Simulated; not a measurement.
Question: YN (rock salt, Fm-3m) is relaxed with the unnamed program at the PBE level (PAW). What lattice parameters of the conventional cell result?

Answer: a = 4.906 Å.

Question: Is it a metal or does it have a gap at this level?

Answer: A gap of 0.21 eV, indirect.

Measured, for comparison: a (Å) 4.877 [temperature not stated; as given in G. Soto, M.G. Moreno-Armenta, A. Reyes-Serrato, Computational Materials Science (2007), arXiv:cond-mat/0703568] against 4.906. The calculation is for a static lattice.

The PBE relaxation kept the symmetry of its start. The run is not spin-polarised. Scalar-relativistic: spin–orbit coupling is off unless named, which matters more the heavier the elements.

Potentials: the later of the program's two PAW sets.
